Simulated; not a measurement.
fcc Ir, treated with PBE (plane waves, PAW).

Run with plane-wave cutoff 520 eV, 30×30×30 k mesh, Fermi–Dirac smearing of width 0.073 eV, no spin polarisation, scalar-relativistic PAW data made under PBE.

Computed at the level's own relaxed cell.

Elastic tensor (GPa, Voigt notation, ions relaxed):

```
  584.4   229.2   229.2     0.0     0.0     0.0
  229.2   584.4   229.2     0.0     0.0     0.0
  229.2   229.2   584.4     0.0     0.0     0.0
    0.0     0.0     0.0   255.8     0.0     0.0
    0.0     0.0     0.0     0.0   255.8     0.0
    0.0     0.0     0.0     0.0     0.0   255.8
```

Worked from these constants: the tetragonal shear constant is C′ = (C11 − C12)/2 = 177.6 GPa against C44 = 255.8 GPa, so the tetragonal shear is the softer. The Zener ratio C44/C′ is 1.44 (1 for an isotropic solid), and the Cauchy pressure C12 − C44 is -26.6 GPa. With C11 + 2C12 = 1042.8 GPa all three Born conditions hold; they don't test modes at the zone boundary.

Measured, for comparison: elastic constant C11 590 GPa, elastic constant C12 249 GPa, elastic constant C44 262 GPa (temperature not stated, no zero-point or thermal correction; as tabulated in Mehl and Papaconstantopoulos (1996), arXiv:mtrl-th/9602003). Computed less measured: elastic constant C11 -1.0 %, elastic constant C12 -8 %, elastic constant C44 -2 %.

Spin–orbit coupling is not included.

The computed numbers hold no vibrational or temperature effects.

The program is a first-principles code.
